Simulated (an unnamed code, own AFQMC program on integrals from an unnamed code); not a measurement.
**NHO (triplet): quantum Monte Carlo beside coupled cluster at scale of all distances = 1.987, cc-pVDZ**

Aim: compute NHO (triplet) with auxiliary-field quantum Monte Carlo on the same integrals as coupled cluster, and set the energies side by side.

Program: unnamed code, Gaussian basis, and an in-house AFQMC program on its integrals; all values are calculated. Level of theory: cc-pVDZ, frozen cores. These are calculated values, not measurements.

Plan: PBE (unrestricted); r2SCAN (unrestricted); PBE0 (unrestricted); B3LYP (unrestricted); wB97M-V (unrestricted); B2PLYP (unrestricted); CCSD(T) on UHF; CCSDT(Q) on UHF; Phaseless AFQMC, CISD trial on UHF; Phaseless AFQMC, single-determinant trial on UHF; Phaseless AFQMC, CISD trial on ROHF; Phaseless AFQMC, single-determinant trial on ROHF.

3 further runs of the same task are left out: 2 for a known fault of the program, 1 that didn't finish.

**1. The geometry**

The geometry derives from a PBE0/def2-TZVP stationary point (not a proven minimum). All distances are scaled together.

3 atoms, charge 0, spin multiplicity 3.

Atoms are counted from 1 here; the program's logs count them from 0.

No contacts short enough for the rule that draws bonds.

**2. PBE (unrestricted)**

Input file in.yaml:

```yaml
crystal:
  periodic: [false, false, false]
  atoms:
    - {symbol: N, position_ang: [0.000000, -0.117251, 1.444372]}
    - {symbol: O, position_ang: [0.000000, 0.199383, -1.139346]}
    - {symbol: H, position_ang: [0.000000, -1.535510, -1.986267]}
basis:
  gaussian: {orbitals: cc-pVDZ}
magnetization: {spin_polarized: true, initial_magnetization: 2}
hamiltonian: {xc: {name: PBE}}
output: {orbitals: {seedname: orbitals}}
```

The run is started by

```sh
$ dft run in.yaml --threads 1 --pin off --events-out ev --progress --plain --max-ram 1382MiB
```

Log:

```text
Functional definition: PBE
  name "PBE"
  cite "Perdew, Burke & Ernzerhof, Phys. Rev. Lett. 77, 3865 (1996) doi:10.1103/PhysRevLett.77.3865"
  parent pbe
  parameter kappa = 0.804
  parameter beta = 0.06672455060314922
  exchange = pbe_x(kappa = kappa, mu = beta*pi^2/3)
  correlation = pbe_c(beta = beta)
391 factors; their error is unknown
mean field evaluation 1: about -3521.0048 eV, gradient 5.5e1 eV
mean field evaluation 2: about -3299.0951 eV, gradient 1.5e2 eV
mean field evaluation 4: about -3518.5648 eV, gradient 5.3e1 eV
mean field evaluation 8: about -3538.3975 eV, gradient 1.4e0 eV
mean field evaluation 16: about -3538.4454 eV, gradient 1.2e-5 eV
mean field evaluation 32: about -3538.4454 eV, gradient 8.8e-3 eV
mean field evaluation 64: about -3538.4446 eV, gradient 1.3e-1 eV
mean field evaluation 96: about -3537.4573 eV, gradient 5.3e-5 eV
mean field evaluation 128: about -3532.3063 eV, gradient 1.1e1 eV
mean field evaluation 160: about -3537.4090 eV, gradient 6.1e-1 eV
mean field -3538.44537257 eV, -130.0354689976 hartree, gradient 7.8e-6 eV, S^2 3.328007; 10 other end points of the search recorded, 0 dependent functions left out
reference -3538.44539160 eV, -130.0354696968 hartree; 9, 7 occupied and 24, 26 virtual orbitals, 391 factors
Total energy: -3538.44539160 eV, -130.0354696968 hartree
```

Wall time 4.2 s (1 thread of Arm Neoverse V2, shared host).

From the report: ⟨S²⟩ of the determinant 3.328 (pure triplet: 2.00). The determinant is far from a pure spin state, so its energy mixes those of several spin states (harmless only where they are near-degenerate, as at dissociation).

**3. r2SCAN (unrestricted)**

in.yaml: that of step 2 with these lines changed.

```diff
@@ -9,3 +9,2 @@
 magnetization: {spin_polarized: true, initial_magnetization: 2}
-hamiltonian: {xc: {name: PBE}}
-output: {orbitals: {seedname: orbitals}}
+hamiltonian: {xc: {name: r2SCAN}}
```

The command is unchanged.

Log, shortened:

```text
Functional definition: r2SCAN
  name "r2SCAN"
  cite "Furness, Kaplan, Ning, Perdew & Sun, J. Phys. Chem. Lett. 11, 8208 (2020) doi:10.1021/acs.jpclett.0c02405"
  cite "Furness, Kaplan, Ning, Perdew & Sun, J. Phys. Chem. Lett. 11, 9248 (2020) doi:10.1021/acs.jpclett.0c03077"
  parent r2scan
[...]
391 factors; their error is unknown
[...]
mean field -3541.04027281 eV, -130.1308298226 hartree, gradient 1.2e-6 eV, S^2 3.509171; 10 other end points of the search recorded, 0 dependent functions left out
reference -3541.04027930 eV, -130.1308300608 hartree; 9, 7 occupied and 24, 26 virtual orbitals, 391 factors
Total energy: -3541.04027930 eV, -130.1308300608 hartree
```

Wall time 13 s (1 thread of Arm Neoverse V2, shared host).

From the report: ⟨S²⟩ of the determinant 3.509 (pure triplet: 2.00). The determinant is far from a pure spin state, so its energy mixes those of several spin states (harmless only where they are near-degenerate, as at dissociation).

**4. PBE0 (unrestricted)**

in.yaml: that of step 3 with these lines changed.

```diff
@@ -9,2 +9,3 @@
 magnetization: {spin_polarized: true, initial_magnetization: 2}
-hamiltonian: {xc: {name: r2SCAN}}
+hamiltonian: {xc: {name: PBE0}}
+output: {orbitals: {seedname: orbitals}}
```

Launched as before.

Log, shortened:

```text
Functional definition: PBE0
  name "PBE0"
  cite "Adamo & Barone, J. Chem. Phys. 110, 6158 (1999) doi:10.1063/1.478522"
  cite "Perdew, Burke & Ernzerhof, Phys. Rev. Lett. 77, 3865 (1996) doi:10.1103/PhysRevLett.77.3865"
  parent pbe
[...]
313 factors; integrals over basis functions are off by at most 1.2e-3 eV
[...]
mean field -3538.79077939 eV, -130.0481624642 hartree, gradient 4.4e-6 eV, S^2 3.609470; 5 other end points of the search recorded, 0 dependent functions left out
reference -3538.79079456 eV, -130.0481630217 hartree; 9, 7 occupied and 24, 26 virtual orbitals, 313 factors
Total energy: -3538.79079456 eV, -130.0481630217 hartree
```

Run time: 1.6 s. Hardware: 1 thread of Arm Neoverse V2, shared host.

From the report: ⟨S²⟩ of the determinant 3.609 (pure triplet: 2.00). The determinant is far from a pure spin state, so its energy mixes those of several spin states (harmless only where they are near-degenerate, as at dissociation).

**5. B3LYP (unrestricted)**

in.yaml: that of step 4 with these lines changed.

```diff
@@ -9,3 +9,2 @@
 magnetization: {spin_polarized: true, initial_magnetization: 2}
-hamiltonian: {xc: {name: PBE0}}
-output: {orbitals: {seedname: orbitals}}
+hamiltonian: {xc: {name: B3LYP}}
```

Same command.

Log, shortened:

```text
Functional definition: B3LYP
  name "B3LYP"
  cite "Stephens, Devlin, Chabalowski & Frisch, J. Phys. Chem. 98, 11623 (1994) doi:10.1021/j100096a001"
  cite "Becke, Phys. Rev. A 38, 3098 (1988) doi:10.1103/PhysRevA.38.3098"
  cite "Lee, Yang & Parr, Phys. Rev. B 37, 785 (1988) doi:10.1103/PhysRevB.37.785"
  cite "Vosko, Wilk & Nusair, Can. J. Phys. 58, 1200 (1980) doi:10.1139/p80-159"
[...]
313 factors; integrals over basis functions are off by at most 1.2e-3 eV
[...]
mean field -3542.62178282 eV, -130.1889492433 hartree, gradient 9.8e-6 eV, S^2 3.516731; 10 other end points of the search recorded, 0 dependent functions left out
reference -3542.62192936 eV, -130.1889546285 hartree; 9, 7 occupied and 24, 26 virtual orbitals, 313 factors
Total energy: -3542.62192936 eV, -130.1889546285 hartree
```

It took 3.5 s on 1 thread of Arm Neoverse V2, shared host.

From the report: ⟨S²⟩ of the determinant 3.517 (pure triplet: 2.00). The determinant is far from a pure spin state, so its energy mixes those of several spin states (harmless only where they are near-degenerate, as at dissociation).

**6. wB97M-V (unrestricted)**

in.yaml: that of step 5 with these lines changed.

```diff
@@ -9,2 +9,3 @@
 magnetization: {spin_polarized: true, initial_magnetization: 2}
-hamiltonian: {xc: {name: B3LYP}}
+hamiltonian: {xc: {name: wB97M-V}}
+output: {orbitals: {seedname: orbitals}}
```

Same command.

Log, shortened:

```text
Functional definition: wB97M-V
  name "wB97M-V"
  cite "Mardirossian & Head-Gordon, J. Chem. Phys. 144, 214110 (2016) doi:10.1063/1.4952647"
  cite "Becke, J. Chem. Phys. 107, 8554 (1997) doi:10.1063/1.475007"
  cite "Vydrov & Van Voorhis, J. Chem. Phys. 133, 244103 (2010) doi:10.1063/1.3521275"
  # Of w^i u^j: cxij and so on, Table III.
[...]
  gx(w, u) = 1 - cx + cx01*u + cx10*w
  gss(w, u) = css00 + css04*u^4 + css10*w + css20*w^2 + css43*w^4*u^3
  gos(w, u) = cos00 + cos10*w + (cos20 + cos21*u)*w^2 + (cos60 + cos61*u)*w^6
[...]
      + integral(e_c_pw_mod_opposite_spin*gos(b97_w_opposite, b97_u_opposite)) + vv10(b, c)
313 factors; integrals over basis functions are off by at most 1.2e-3 eV
75 factors; integrals over basis functions are off by at most 3.1e-5 eV
[...]
mean field -3541.38491497 eV, -130.1434951882 hartree, gradient 2.4e-6 eV, S^2 3.580789; 3 other end points of the search recorded, 0 dependent functions left out
reference -3541.38493563 eV, -130.1434959474 hartree; 9, 7 occupied and 24, 26 virtual orbitals, 313 factors
Total energy: -3541.38493563 eV, -130.1434959474 hartree
```

It took 3.9 s on 1 thread of Arm Neoverse V2, shared host.

From the report: ⟨S²⟩ of the determinant 3.581 (pure triplet: 2.00). The determinant is far from a pure spin state, so its energy mixes those of several spin states (harmless only where they are near-degenerate, as at dissociation).

**7. B2PLYP (unrestricted)**

in.yaml: that of step 6 with these lines changed.

```diff
@@ -9,3 +9,3 @@
 magnetization: {spin_polarized: true, initial_magnetization: 2}
-hamiltonian: {xc: {name: wB97M-V}}
-output: {orbitals: {seedname: orbitals}}
+hamiltonian: {xc: {name: B2PLYP}}
+correlation: {electrons: outside_noble_gas}
```

Same command.

Log, shortened:

```text
Functional definition: B2PLYP
  name "B2PLYP"
  cite "Grimme, J. Chem. Phys. 124, 034108 (2006) doi:10.1063/1.2148954"
  cite "Becke, Phys. Rev. A 38, 3098 (1988) doi:10.1103/PhysRevA.38.3098"
  cite "Lee, Yang & Parr, Phys. Rev. B 37, 785 (1988) doi:10.1103/PhysRevB.37.785"
[...]
313 factors; integrals over basis functions are off by at most 1.2e-3 eV
[...]
mean field -3538.05147095 eV, -130.0209933800 hartree, gradient 4.2e-6 eV, S^2 3.751715; 7 other end points of the search recorded, 0 dependent functions left out
2 core orbitals not correlated: weight in the atoms' cores, before any rotation towards them, 1.000 or more for the frozen orbitals, at most 0.000 for the correlated occupied ones
reference -3538.05156756 eV, -130.0209969303 hartree; 7, 5 occupied and 24, 26 virtual orbitals, 313 factors
second order -5.96943795 eV of doubles, -0.00000000 eV of singles
Total energy: -3539.66331581 eV, -130.0802275859 hartree
```

Run time: 2.2 s. Hardware: 1 thread of Arm Neoverse V2, shared host.

From the report: ⟨S²⟩ of the determinant 3.752 (pure triplet: 2.00). The determinant is far from a pure spin state, so its energy mixes those of several spin states (harmless only where they are near-degenerate, as at dissociation).

**8. CCSD(T) on UHF**

in.yaml: that of step 7 with these lines changed.

```diff
@@ -9,3 +9,2 @@
 magnetization: {spin_polarized: true, initial_magnetization: 2}
-hamiltonian: {xc: {name: B2PLYP}}
-correlation: {electrons: outside_noble_gas}
+correlation: {method: ccsd_t, electrons: outside_noble_gas, hamiltonian_folder: ham}
```

Launched as before.

Log, shortened:

```text
Functional definition: HF
  name "HF"
  cite "Fock, Z. Phys. 61, 126 (1930) doi:10.1007/BF01340294"
  parent pbe
[...]
313 factors; integrals over basis functions are off by at most 1.2e-3 eV
[...]
mean field -3528.86645295 eV, -129.6834501945 hartree, gradient 2.6e-6 eV, S^2 3.883506; 31 other end points of the search recorded, 0 dependent functions left out
determinant -3528.86645295 eV, -129.6834501945 hartree, with singles and doubles -3534.69619100 eV, -129.8976891160 hartree
determinant -3528.76768856 eV, -129.6798206698 hartree, with singles and doubles -3534.58552643 eV, -129.8936222680 hartree
determinant -3528.36888601 eV, -129.6651649464 hartree, with singles and doubles -3534.03872977 eV, -129.8735278615 hartree
determinant -3527.93844713 eV, -129.6493466093 hartree, with singles and doubles -3534.11959166 eV, -129.8764994813 hartree
[...]
determinant -3522.88594913 eV, -129.4636707328 hartree, with singles and doubles -3532.25039469 eV, -129.8078077596 hartree
determinant -3528.86645295 eV, -129.6834501945 hartree, with singles and doubles -3534.77115902 eV, -129.9004441402 hartree
determinant -3528.76768856 eV, -129.6798206698 hartree, with singles and doubles -3534.65865231 eV, -129.8963095948 hartree
determinant -3525.98696751 eV, -129.5776310560 hartree, with singles and doubles -3534.58898288 eV, -129.8937492902 hartree
2 core orbitals not correlated: weight in the atoms' cores, before any rotation towards them, 1.000 or more for the frozen orbitals, at most 0.000 for the correlated occupied ones
reference -3528.86645295 eV, -129.6834501945 hartree; 7, 5 occupied and 24, 26 virtual orbitals, 313 factors
second order -4.86220936 eV of doubles, -0.00000000 eV of singles
cycle   1  -5.90470719 eV  change   -1.1e-6 eV  update   4.8e-6
perturbative correction -0.11642896 eV, -0.0042786855 hartree
Total energy: -3534.88758911 eV, -129.9047228668 hartree
```

Run time: 4.9 s. Hardware: 1 thread of Arm Neoverse V2, shared host.

From the report: ⟨S²⟩ of the determinant 3.884 (pure triplet: 2.00); correlation -6.0211 eV; T1 0.037; largest double amplitude 0.19. The determinant is far from a pure spin state, so its energy mixes those of several spin states (harmless only where they are near-degenerate, as at dissociation).

This run also writes the integrals to the folder ham.

**9. CCSDT(Q) on UHF**

in.yaml: that of step 8 with these lines changed.

```diff
@@ -9,2 +9,2 @@
 magnetization: {spin_polarized: true, initial_magnetization: 2}
-correlation: {method: ccsd_t, electrons: outside_noble_gas, hamiltonian_folder: ham}
+correlation: {method: ccsdt_q, electrons: outside_noble_gas}
```

Launched as before.

Log, shortened:

```text
Functional definition: HF
  name "HF"
  cite "Fock, Z. Phys. 61, 126 (1930) doi:10.1007/BF01340294"
  parent pbe
[...]
520 factors; integrals over basis functions are off by at most 1.5e-7 eV
[...]
mean field -3528.86650194 eV, -129.6834519948 hartree, gradient 2.6e-6 eV, S^2 3.883507; 32 other end points of the search recorded, 0 dependent functions left out
determinant -3528.86650194 eV, -129.6834519948 hartree, with singles and doubles -3534.69623644 eV, -129.8976907861 hartree
determinant -3528.76773390 eV, -129.6798223361 hartree, with singles and doubles -3534.58556886 eV, -129.8936238275 hartree
determinant -3528.36892853 eV, -129.6651665092 hartree, with singles and doubles -3534.03877146 eV, -129.8735293935 hartree
determinant -3527.93850223 eV, -129.6493486344 hartree, with singles and doubles -3534.11963856 eV, -129.8765012047 hartree
[...]
determinant -3528.86650194 eV, -129.6834519948 hartree, with singles and doubles -3534.77120409 eV, -129.9004457964 hartree
determinant -3528.76773390 eV, -129.6798223361 hartree, with singles and doubles -3534.65869224 eV, -129.8963110622 hartree
determinant -3525.98699760 eV, -129.5776321618 hartree, with singles and doubles -3534.58901898 eV, -129.8937506171 hartree
2 core orbitals not correlated: weight in the atoms' cores, before any rotation towards them, 1.000 or more for the frozen orbitals, at most 0.000 for the correlated occupied ones
reference -3528.86650194 eV, -129.6834519948 hartree; 7, 5 occupied and 24, 26 virtual orbitals, 520 factors
second order -4.86221473 eV of doubles, -0.00000000 eV of singles
cycle   1  -5.54073505 eV  change   -6.8e-1 eV  update   5.0e-2
[...]
cycle   6  -6.13114652 eV  change   -3.7e-7 eV  update   1.4e-7
perturbative correction -0.01551941 eV, -0.0005703277 hartree
Total energy: -3535.01316787 eV, -129.9093378011 hartree
```

Wall time 41 s (1 thread of Arm Neoverse V2, shared host); peak memory 0.32 GiB.

From the report: ⟨S²⟩ of the determinant 3.884 (pure triplet: 2.00); correlation -6.1467 eV; T1 0.060; largest double amplitude 0.36. The determinant is far from a pure spin state, so its energy mixes those of several spin states (harmless only where they are near-degenerate, as at dissociation).

**10. Phaseless AFQMC, CISD trial on UHF**

It reads the integrals that the CCSD(T) run on this determinant wrote.

The run is started by

```sh
$ afqmc ham --method phaseless --trial cisd --walkers 60 --populations 1 --least-time 40 --time-step 0.005 --steps-per-block 50 --equilibration-blocks 40 --max-blocks 300 --target-error 0.00084 --factor-cut 1e-05 --start spin_pure --seed 6823 --release-times 0.24,0.51,0.99,1.62,2.4 --release-step 0.03 --release-every 4 --taylor-order 6
```

Log:

```text
orbitals 31  electrons 7 5  factors 188 of 313
reference energy -129.68345019 Eh
CCSD correlation -0.21699369 Eh in 24 cycles, weight of the determinant in the CISD state 0.8537
energy of the start -129.852610 Eh
 block  time / (1/Eh)  mean weight  energy / Eh
     1     0.250  1.0018  -129.886352
     2     0.500  1.0012  -129.901846
     3     0.750  1.0007  -129.913918
     4     1.000  1.0005  -129.918625
     5     1.250  1.0024  -129.920589
     6     1.500  1.0007  -129.915603
     7     1.750  1.0010  -129.911333
     8     2.000  1.0000  -129.910199
     9     2.250  1.0014  -129.906063
    10     2.500  1.0031  -129.909246
    11     2.750  0.9961  -129.915330
    16     4.000  0.9995  -129.913779
    21     5.250  0.9988  -129.919634
    26     6.500  1.0014  -129.916246
    31     7.750  1.0058  -129.907329
    36     9.000  0.9982  -129.902922
    41    10.250  0.9974  -129.906210
    46    11.500  0.9986  -129.909377
    51    12.750  0.9983  -129.909690
    56    14.000  0.9983  -129.914297
    61    15.250  0.9989  -129.905799
    66    16.500  1.0029  -129.907450
    71    17.750  1.0030  -129.904654
    76    19.000  0.9999  -129.910753
    81    20.250  1.0024  -129.904677
    86    21.500  1.0033  -129.923594
    91    22.750  0.9996  -129.908363
    96    24.000  1.0015  -129.916859
   101    25.250  1.0016  -129.906889
   106    26.500  1.0030  -129.909053
   111    27.750  1.0031  -129.919717
   116    29.000  1.0020  -129.912306
   121    30.250  1.0007  -129.898731
   126    31.500  0.9840  -129.915095
   131    32.750  1.0029  -129.910537
   136    34.000  0.9963  -129.918842
   141    35.250  1.0012  -129.911727
   146    36.500  0.9986  -129.910839
   151    37.750  0.9983  -129.909246
   156    39.000  1.0004  -129.916596
   161    40.250  0.9978  -129.909063
   166    41.500  1.0012  -129.904393
   171    42.750  1.0007  -129.913466
   176    44.000  0.9989  -129.897666
   181    45.250  1.0043  -129.918918
   186    46.500  0.9991  -129.897109
   191    47.750  0.9999  -129.906285
   196    49.000  0.9996  -129.910750
blocks merged  error / Eh  count
     1  0.000452  160
     2  0.000523  80
     4  0.000537  40
     8  0.000674  20
    16  0.000799  10
released: time / (1/Eh)  energy / Eh  error  mean overlap
  0.24  -129.911425  0.000926  0.9898
  0.51  -129.910692  0.001520  0.9960
  0.99  -129.909841  0.000961  1.0077
  1.62  -129.909480  0.001527  0.9950
  2.40  -129.907733  0.001313  1.0808
energy -129.909390 +/- 0.000674 Eh
```

Energy -3535.0146 ± 0.0183 eV. The run doesn't count as converged. Caveats: constraint bias not in the error; error not settled.

**11. Phaseless AFQMC, single-determinant trial on UHF**

It reads the integrals that the CCSD(T) run on this determinant wrote.

The run is started by

```sh
$ afqmc ham --method phaseless --trial hf --walkers 120 --populations 1 --least-time 40 --time-step 0.005 --steps-per-block 20 --equilibration-blocks 160 --max-blocks 600 --target-error 0.00252 --factor-cut 1e-05 --start spin_pure --seed 7421 --taylor-order 6
```

Log:

```text
orbitals 31  electrons 7 5  factors 188 of 313
reference energy -129.68345019 Eh
CCSD correlation -0.21699369 Eh in 24 cycles, weight of the determinant in the CISD state 0.8537
energy of the start -129.698071 Eh
 block  time / (1/Eh)  mean weight  energy / Eh
     1     0.100  1.0020  -129.769954
     2     0.200  1.0026  -129.818826
     3     0.300  1.0046  -129.856355
     4     0.400  1.0006  -129.864717
     5     0.500  1.0010  -129.877582
     6     0.600  1.0016  -129.892115
     7     0.700  1.0046  -129.895895
     8     0.800  1.0004  -129.896714
     9     0.900  0.9993  -129.897010
    10     1.000  0.9996  -129.909123
    15     1.500  0.9985  -129.931870
    29     2.900  1.0018  -129.921108
    43     4.300  1.0017  -129.934546
    57     5.700  0.9963  -129.953101
    71     7.100  1.0003  -129.926107
    85     8.500  1.0001  -129.917721
    99     9.900  0.9995  -129.903934
   113    11.300  0.9985  -129.890675
   127    12.700  0.9984  -129.908413
   141    14.100  1.0025  -129.913442
   155    15.500  1.0029  -129.928478
   169    16.900  0.9994  -129.914531
   183    18.300  1.0001  -129.910329
   197    19.700  1.0007  -129.918394
   211    21.100  1.0003  -129.923494
   225    22.500  0.9989  -129.912202
   239    23.900  0.9996  -129.922053
   253    25.300  1.0003  -129.914704
   267    26.700  1.0005  -129.912866
   281    28.100  0.9958  -129.904522
   295    29.500  0.9999  -129.887797
   309    30.900  1.0022  -129.922190
   323    32.300  1.0020  -129.918773
   337    33.700  0.9969  -129.902406
   351    35.100  0.9999  -129.916713
   365    36.500  0.9972  -129.900055
   379    37.900  1.0031  -129.892274
   393    39.300  0.9988  -129.920709
   407    40.700  1.0010  -129.910876
   421    42.100  1.0012  -129.892019
   435    43.500  0.9990  -129.922916
   449    44.900  1.0021  -129.908400
   463    46.300  0.9983  -129.893105
   477    47.700  1.0026  -129.929589
   491    49.100  1.0000  -129.894100
   505    50.500  1.0007  -129.915353
   519    51.900  1.0021  -129.934961
   533    53.300  1.0024  -129.931184
   547    54.700  0.9981  -129.888066
blocks merged  error / Eh  count
     1  0.000800  400
     2  0.001017  200
     4  0.001238  100
     8  0.001425  50
    16  0.001288  25
    32  0.001257  12
energy -129.912387 +/- 0.001425 Eh
```

Hardware: 1 thread of Arm Neoverse V2, shared host.

Energy -3535.0962 ± 0.0388 eV. Caveats: constraint bias not in the error.

[end of part 1 of 2]
